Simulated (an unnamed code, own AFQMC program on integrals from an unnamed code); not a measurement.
# AlB (singlet): quantum Monte Carlo beside coupled cluster, cc-pVDZ, part 2 of 4


## Step 12: CCSD(T) on RHF

The input, in.yaml:

```yaml
crystal:
  periodic: [false, false, false]
  atoms:
    - {symbol: B, position_ang: [0.000000, 0.000000, 0.000000]}
    - {symbol: Al, position_ang: [0.000000, 0.000000, 2.023407]}
basis:
  gaussian: {orbitals: "def2-QZVPP.json"}
magnetization: {spin_polarized: false}
correlation: {method: ccsd_t, electrons: outside_noble_gas}
```

Command:

```bash
> dft run in.yaml --threads 1 --pin off --events-out ev --progress --plain --max-ram 16896MiB --backend cuda --devices 0, --max-vram 18GiB
```

Log, cut to the lines that bear on the results:

```text
Functional definition: HF
  name "HF"
  cite "Fock, Z. Phys. 61, 126 (1930) doi:10.1007/BF01340294"
  parent pbe
[...]
760 factors; integrals over basis functions are off by at most 8.9e-4 eV
[...]
mean field -7249.09662261 eV, -266.3993872669 hartree, gradient 1.0e-6 eV, S^2 0.000000; 12 other end points of the search recorded, 0 dependent functions left out; unrestricted orbitals would lower it
[...]
6 core orbitals not correlated: weight in the atoms' cores, before any rotation towards them, 1.000 or more for the frozen orbitals, at most 0.000 for the correlated occupied ones
reference -7248.86899024 eV, -266.3910219314 hartree; 3, 3 occupied and 118, 118 virtual orbitals, 760 factors
second order -3.91969485 eV of doubles, -0.00000000 eV of singles
cycle   1  -4.77534286 eV  change    3.4e-7 eV  update   4.5e-6
perturbative correction -0.37869891 eV, -0.0139169283 hartree
Total energy: -7254.02303201 eV, -266.5804294730 hartree
```

Run time: 8.5 s. Hardware: 1 × NVIDIA H100 80GB HBM3 with 1 thread of AMD EPYC 7R13 (Zen 3), shared host; peak host memory 1.5 GiB.

From the report: correlation -5.1540 eV; T1 0.059; largest double amplitude 0.15.

## Step 13: wB97M-V (unrestricted)

The input, in.yaml:

```yaml
crystal:
  periodic: [false, false, false]
  atoms:
    - {symbol: B, position_ang: [0.000000, 0.000000, 0.000000]}
    - {symbol: Al, position_ang: [0.000000, 0.000000, 2.023407]}
basis:
  gaussian: {orbitals: cc-pVDZ}
magnetization: {spin_polarized: true, initial_magnetization: 0}
hamiltonian: {xc: {name: wB97M-V}}
output: {orbitals: {seedname: orbitals}}
```

Command:

```bash
> dft run in.yaml --threads 1 --pin off --events-out ev --progress --plain --max-ram 5632MiB --backend cpu
```

Log, cut to the lines that bear on the results:

```text
Functional definition: wB97M-V
  name "wB97M-V"
  cite "Mardirossian & Head-Gordon, J. Chem. Phys. 144, 214110 (2016) doi:10.1063/1.4952647"
  cite "Becke, J. Chem. Phys. 107, 8554 (1997) doi:10.1063/1.475007"
  cite "Vydrov & Van Voorhis, J. Chem. Phys. 133, 244103 (2010) doi:10.1063/1.3521275"
  # Of w^i u^j: cxij and so on, Table III.
[...]
  gx(w, u) = 1 - cx + cx01*u + cx10*w
[...]
315 factors; integrals over basis functions are off by at most 8.9e-4 eV
111 factors; integrals over basis functions are off by at most 1.0e-5 eV
[...]
mean field -7266.61832383 eV, -267.0432979100 hartree, gradient 2.5e-6 eV, S^2 1.005067; 10 other end points of the search recorded, 0 dependent functions left out
reference -7266.61835373 eV, -267.0432990088 hartree; 9, 9 occupied and 23, 23 virtual orbitals, 315 factors
Total energy: -7266.61835373 eV, -267.0432990088 hartree
```

It took 19 s on 1 thread of AMD EPYC 7R13 (Zen 3), shared host; peak memory 1.5 GiB.

From the report: ⟨S²⟩ of the determinant 1.005 (pure singlet: 0.00). The determinant is far from a pure spin state, so its energy mixes those of several spin states (harmless only where they are near-degenerate, as at dissociation).

## Step 14: PBE (unrestricted)

in.yaml: that of step 13 with these lines changed.

```diff
@@ -6,5 +6,5 @@
 basis:
-  gaussian: {orbitals: cc-pVDZ}
+  gaussian: {orbitals: def2-TZVP}
 magnetization: {spin_polarized: true, initial_magnetization: 0}
-hamiltonian: {xc: {name: wB97M-V}}
+hamiltonian: {xc: {name: PBE}}
 output: {orbitals: {seedname: orbitals}}
```

The command is unchanged.

Log, cut to the lines that bear on the results:

```text
Functional definition: PBE
  name "PBE"
  cite "Perdew, Burke & Ernzerhof, Phys. Rev. Lett. 77, 3865 (1996) doi:10.1103/PhysRevLett.77.3865"
  parent pbe
[...]
428 factors; their error is unknown
[...]
mean field -7263.20993622 eV, -266.9180419757 hartree, gradient 8.9e-6 eV, S^2 1.008456; 16 other end points of the search recorded, 0 dependent functions left out
reference -7263.20996464 eV, -266.9180430201 hartree; 9, 9 occupied and 59, 59 virtual orbitals, 428 factors
Total energy: -7263.20996464 eV, -266.9180430201 hartree
```

Run time: 8 s. Hardware: 1 thread of AMD EPYC 7R13 (Zen 3), shared host; peak memory 1.5 GiB.

From the report: ⟨S²⟩ of the determinant 1.008 (pure singlet: 0.00). The determinant is far from a pure spin state, so its energy mixes those of several spin states (harmless only where they are near-degenerate, as at dissociation).

## Step 15: B2PLYP (unrestricted)

The input, in.yaml:

```yaml
crystal:
  periodic: [false, false, false]
  atoms:
    - {symbol: B, position_ang: [0.000000, 0.000000, 0.000000]}
    - {symbol: Al, position_ang: [0.000000, 0.000000, 2.023407]}
basis:
  gaussian: {orbitals: cc-pVDZ}
magnetization: {spin_polarized: true, initial_magnetization: 0}
hamiltonian: {xc: {name: B2PLYP}}
correlation: {electrons: outside_noble_gas}
```

Same command.

Log, cut to the lines that bear on the results:

```text
Functional definition: B2PLYP
  name "B2PLYP"
  cite "Grimme, J. Chem. Phys. 124, 034108 (2006) doi:10.1063/1.2148954"
  cite "Becke, Phys. Rev. A 38, 3098 (1988) doi:10.1103/PhysRevA.38.3098"
  cite "Lee, Yang & Parr, Phys. Rev. B 37, 785 (1988) doi:10.1103/PhysRevB.37.785"
[...]
315 factors; integrals over basis functions are off by at most 8.9e-4 eV
[...]
mean field -7262.60467597 eV, -266.8957990718 hartree, gradient 6.6e-7 eV, S^2 1.103123; 12 other end points of the search recorded, 0 dependent functions left out
6 core orbitals not correlated: weight in the atoms' cores, before any rotation towards them, 1.000 or more for the frozen orbitals, at most 0.000 for the correlated occupied ones
reference -7262.60478625 eV, -266.8958031243 hartree; 3, 3 occupied and 23, 23 virtual orbitals, 315 factors
second order -2.81785541 eV of doubles, -0.00000000 eV of singles
Total energy: -7263.36560721 eV, -266.9237627790 hartree
```

Run time: 4.5 s. Hardware: 1 thread of AMD EPYC 7R13 (Zen 3), shared host; peak memory 1.5 GiB.

From the report: ⟨S²⟩ of the determinant 1.103 (pure singlet: 0.00). The determinant is far from a pure spin state, so its energy mixes those of several spin states (harmless only where they are near-degenerate, as at dissociation).

## Step 16: r2SCAN (unrestricted)

The input, in.yaml:

```yaml
crystal:
  periodic: [false, false, false]
  atoms:
    - {symbol: B, position_ang: [0.000000, 0.000000, 0.000000]}
    - {symbol: Al, position_ang: [0.000000, 0.000000, 2.023407]}
basis:
  gaussian: {orbitals: def2-TZVP}
magnetization: {spin_polarized: true, initial_magnetization: 0}
hamiltonian: {xc: {name: r2SCAN}}
```

Same command.

Log, cut to the lines that bear on the results:

```text
Functional definition: r2SCAN
  name "r2SCAN"
  cite "Furness, Kaplan, Ning, Perdew & Sun, J. Phys. Chem. Lett. 11, 8208 (2020) doi:10.1021/acs.jpclett.0c02405"
  cite "Furness, Kaplan, Ning, Perdew & Sun, J. Phys. Chem. Lett. 11, 9248 (2020) doi:10.1021/acs.jpclett.0c03077"
  parent r2scan
[...]
428 factors; their error is unknown
[...]
mean field -7266.69248961 eV, -267.0460234521 hartree, gradient 1.1e-5 eV, S^2 1.182538; 20 other end points of the search recorded, 0 dependent functions left out
reference -7266.69250262 eV, -267.0460239300 hartree; 9, 9 occupied and 59, 59 virtual orbitals, 428 factors
Total energy: -7266.69250262 eV, -267.0460239300 hartree
```

Run time: 21 s. Hardware: 1 thread of AMD EPYC 7R13 (Zen 3), shared host; peak memory 1.5 GiB.

From the report: ⟨S²⟩ of the determinant 1.183 (pure singlet: 0.00). The determinant is far from a pure spin state, so its energy mixes those of several spin states (harmless only where they are near-degenerate, as at dissociation).

## Step 17: PBE0 (unrestricted)

in.yaml: that of step 16 with these lines changed.

```diff
@@ -8,2 +8,3 @@
 magnetization: {spin_polarized: true, initial_magnetization: 0}
-hamiltonian: {xc: {name: r2SCAN}}
+hamiltonian: {xc: {name: PBE0}}
+output: {orbitals: {seedname: orbitals}}
```

Same command.

Log, cut to the lines that bear on the results:

```text
Functional definition: PBE0
  name "PBE0"
  cite "Adamo & Barone, J. Chem. Phys. 110, 6158 (1999) doi:10.1063/1.478522"
  cite "Perdew, Burke & Ernzerhof, Phys. Rev. Lett. 77, 3865 (1996) doi:10.1103/PhysRevLett.77.3865"
  parent pbe
[...]
448 factors; their error is unknown
[...]
mean field -7263.70658238 eV, -266.9362933852 hartree, gradient 4.2e-6 eV, S^2 1.009987; 6 other end points of the search recorded, 0 dependent functions left out
reference -7263.70660376 eV, -266.9362941709 hartree; 9, 9 occupied and 59, 59 virtual orbitals, 448 factors
Total energy: -7263.70660376 eV, -266.9362941709 hartree
```

Wall time 6 s (1 thread of AMD EPYC 7R13 (Zen 3), shared host); peak memory 1.5 GiB.

From the report: ⟨S²⟩ of the determinant 1.010 (pure singlet: 0.00). The determinant is far from a pure spin state, so its energy mixes those of several spin states (harmless only where they are near-degenerate, as at dissociation).

## Step 18: B3LYP (unrestricted)

in.yaml: that of step 17 with these lines changed.

```diff
@@ -8,3 +8,2 @@
 magnetization: {spin_polarized: true, initial_magnetization: 0}
-hamiltonian: {xc: {name: PBE0}}
-output: {orbitals: {seedname: orbitals}}
+hamiltonian: {xc: {name: B3LYP}}
```

Launched as before.

Log, cut to the lines that bear on the results:

```text
Functional definition: B3LYP
  name "B3LYP"
  cite "Stephens, Devlin, Chabalowski & Frisch, J. Phys. Chem. 98, 11623 (1994) doi:10.1021/j100096a001"
  cite "Becke, Phys. Rev. A 38, 3098 (1988) doi:10.1103/PhysRevA.38.3098"
  cite "Lee, Yang & Parr, Phys. Rev. B 37, 785 (1988) doi:10.1103/PhysRevB.37.785"
  cite "Vosko, Wilk & Nusair, Can. J. Phys. 58, 1200 (1980) doi:10.1139/p80-159"
[...]
428 factors; their error is unknown
[...]
mean field -7268.53653891 eV, -267.1137910139 hartree, gradient 4.9e-6 eV, S^2 1.006771; 11 other end points of the search recorded, 0 dependent functions left out
reference -7268.53671033 eV, -267.1137973137 hartree; 9, 9 occupied and 59, 59 virtual orbitals, 428 factors
Total energy: -7268.53671033 eV, -267.1137973137 hartree
```

Run time: 8.5 s. Hardware: 1 thread of AMD EPYC 7R13 (Zen 3), shared host; peak memory 1.5 GiB.

From the report: ⟨S²⟩ of the determinant 1.007 (pure singlet: 0.00). The determinant is far from a pure spin state, so its energy mixes those of several spin states (harmless only where they are near-degenerate, as at dissociation).

## Step 19: wB97M-V (unrestricted)

in.yaml: that of step 18 with these lines changed.

```diff
@@ -8,2 +8,3 @@
 magnetization: {spin_polarized: true, initial_magnetization: 0}
-hamiltonian: {xc: {name: B3LYP}}
+hamiltonian: {xc: {name: wB97M-V}}
+output: {orbitals: {seedname: orbitals}}
```

The command is unchanged.

Log, cut to the lines that bear on the results:

```text
Functional definition: wB97M-V
  name "wB97M-V"
  cite "Mardirossian & Head-Gordon, J. Chem. Phys. 144, 214110 (2016) doi:10.1063/1.4952647"
  cite "Becke, J. Chem. Phys. 107, 8554 (1997) doi:10.1063/1.475007"
  cite "Vydrov & Van Voorhis, J. Chem. Phys. 133, 244103 (2010) doi:10.1063/1.3521275"
  # Of w^i u^j: cxij and so on, Table III.
[...]
  gx(w, u) = 1 - cx + cx01*u + cx10*w
[...]
      + integral(e_c_pw_mod_opposite_spin*gos(b97_w_opposite, b97_u_opposite)) + vv10(b, c)
428 factors; their error is unknown
109 factors; integrals over basis functions are off by at most 6.5e-5 eV
[...]
mean field -7266.82051918 eV, -267.0507284518 hartree, gradient 5.8e-6 eV, S^2 1.007122; 9 other end points of the search recorded, 0 dependent functions left out
reference -7266.82055016 eV, -267.0507295903 hartree; 9, 9 occupied and 59, 59 virtual orbitals, 428 factors
Total energy: -7266.82055016 eV, -267.0507295903 hartree
```

Wall time 37 s (1 thread of AMD EPYC 7R13 (Zen 3), shared host); peak memory 1.5 GiB.

From the report: ⟨S²⟩ of the determinant 1.007 (pure singlet: 0.00). The determinant is far from a pure spin state, so its energy mixes those of several spin states (harmless only where they are near-degenerate, as at dissociation).

## Step 20: B2PLYP (unrestricted)

in.yaml: that of step 19 with these lines changed.

```diff
@@ -8,3 +8,3 @@
 magnetization: {spin_polarized: true, initial_magnetization: 0}
-hamiltonian: {xc: {name: wB97M-V}}
-output: {orbitals: {seedname: orbitals}}
+hamiltonian: {xc: {name: B2PLYP}}
+correlation: {electrons: outside_noble_gas}
```

Same command.

Log, cut to the lines that bear on the results:

```text
Functional definition: B2PLYP
  name "B2PLYP"
  cite "Grimme, J. Chem. Phys. 124, 034108 (2006) doi:10.1063/1.2148954"
  cite "Becke, Phys. Rev. A 38, 3098 (1988) doi:10.1103/PhysRevA.38.3098"
  cite "Lee, Yang & Parr, Phys. Rev. B 37, 785 (1988) doi:10.1103/PhysRevB.37.785"
[...]
426 factors; integrals over basis functions are off by at most 1.0e-3 eV
[...]
mean field -7262.83811437 eV, -266.9043777746 hartree, gradient 4.7e-7 eV, S^2 1.106142; 12 other end points of the search recorded, 0 dependent functions left out
6 core orbitals not correlated: weight in the atoms' cores, before any rotation towards them, 1.000 or more for the frozen orbitals, at most 0.000 for the correlated occupied ones
reference -7262.83822320 eV, -266.9043817739 hartree; 3, 3 occupied and 59, 59 virtual orbitals, 426 factors
second order -3.33322945 eV of doubles, -0.00000000 eV of singles
Total energy: -7263.73819515 eV, -266.9374551331 hartree
```

Wall time 9.5 s (1 thread of AMD EPYC 7R13 (Zen 3), shared host); peak memory 1.5 GiB.

From the report: ⟨S²⟩ of the determinant 1.106 (pure singlet: 0.00). The determinant is far from a pure spin state, so its energy mixes those of several spin states (harmless only where they are near-degenerate, as at dissociation).

## Step 21: Phaseless AFQMC, CISD trial on RHF

It reads the integrals that the CCSD(T) run on this determinant wrote.

Command:

```bash
> afqmc ham --method phaseless --trial cisd --walkers 4000 --populations 20 --least-time 60 --time-step 0.005 --steps-per-block 50 --equilibration-blocks 28 --max-blocks 4000 --target-error 0.00015 --factor-cut 1e-05 --seed 7337 --release-times 0.24,0.51,0.99,1.62,2.4 --release-step 0.03 --release-every 3 --taylor-order 6
```

Log:

```text
orbitals 26  electrons 3 3  factors 179 of 315
reference energy -266.37746458 Eh
CCSD correlation -0.15589302 Eh in 17 cycles, weight of the determinant in the CISD state 0.7705
energy of the start -266.533369 Eh
 block  time / (1/Eh)  mean weight  energy / Eh
     1     0.250  1.0000  -266.531969
     2     0.500  0.9999  -266.532193
     3     0.750  0.9999  -266.533090
     4     1.000  1.0000  -266.534215
     5     1.250  1.0001  -266.535470
     6     1.500  1.0000  -266.536338
     7     1.750  1.0000  -266.537268
     8     2.000  1.0001  -266.538083
     9     2.250  1.0000  -266.539043
    10     2.500  1.0001  -266.540240
    13     3.250  1.0000  -266.541266
    17     4.250  1.0000  -266.543072
    21     5.250  1.0000  -266.543132
    25     6.250  1.0000  -266.543623
    29     7.250  1.0000  -266.542982
    33     8.250  1.0000  -266.543461
    37     9.250  1.0000  -266.542081
    41    10.250  1.0001  -266.541916
    45    11.250  1.0001  -266.544753
    49    12.250  1.0000  -266.543938
    53    13.250  1.0000  -266.542305
    57    14.250  1.0000  -266.543534
    61    15.250  1.0002  -266.542816
    65    16.250  1.0000  -266.543579
    69    17.250  0.9998  -266.542757
    73    18.250  0.9999  -266.543663
    77    19.250  1.0000  -266.542260
    81    20.250  1.0000  -266.542235
    85    21.250  1.0001  -266.543592
    89    22.250  0.9997  -266.544063
    93    23.250  1.0002  -266.543083
    97    24.250  1.0000  -266.543518
   101    25.250  1.0000  -266.542478
   105    26.250  1.0002  -266.543139
   109    27.250  1.0000  -266.542141
   113    28.250  1.0003  -266.542686
   117    29.250  1.0000  -266.543950
   121    30.250  0.9999  -266.543466
   125    31.250  1.0000  -266.543626
   129    32.250  1.0000  -266.543811
   133    33.250  0.9998  -266.542937
   137    34.250  0.9999  -266.543801
   141    35.250  0.9998  -266.542657
   145    36.250  1.0002  -266.543505
   149    37.250  1.0001  -266.543567
   153    38.250  1.0001  -266.543139
   157    39.250  1.0001  -266.543649
   161    40.250  0.9999  -266.540983
   165    41.250  0.9997  -266.543076
   169    42.250  0.9997  -266.543024
   173    43.250  0.9999  -266.542099
   177    44.250  0.9997  -266.543110
   181    45.250  1.0002  -266.543526
   185    46.250  1.0003  -266.543855
   189    47.250  1.0001  -266.543874
   193    48.250  1.0000  -266.544787
   197    49.250  0.9998  -266.542768
error from the spread of 20 populations
released: time / (1/Eh)  energy / Eh  error  mean overlap
  0.24  -266.543931  0.000134  0.9992
  0.51  -266.544450  0.000167  0.9985
  0.99  -266.545193  0.000179  0.9981
  1.62  -266.545878  0.000161  0.9975
  2.40  -266.546491  0.000214  0.9984
energy -266.543155 +/- 0.000149 Eh
```

Energy -7253.0088 ± 0.0041 eV. Caveats: constraint bias not in the error.

(Part 2 of 4 ends here.)
